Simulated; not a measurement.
With the unnamed program at the PBE level (PAW), Se in the trigonal Se type structure (P3_121) relaxes to a = 4.524 Å, c = 5.044 Å. Se has 2 nearest neighbours from 2.40 Å (bent).

The Kohn–Sham gap is 1.03 eV (indirect). The valence maximum lies at L and the conduction minimum at H (2 equivalent valleys).

Measured, for comparison: gap (eV) 1.95 [optical gap; temperature not stated; as given in Hadeel Moustafa, Jiban Kangsabanik, Fabian Bertoldo et al., Physical Review Materials (2024), arXiv:2306.05092] against 1.03 (no spin–orbit coupling). The calculation is for a static lattice.

The cell was relaxed with PBE under the symmetry of its start. A crystal of weakly bound chains computed without a dispersion correction: the cell and the soft elastic constants depend strongly on that. Scalar-relativistic: spin–orbit coupling is off unless named, which matters more the heavier the elements.

Potentials: the earlier of the program's two PAW sets.
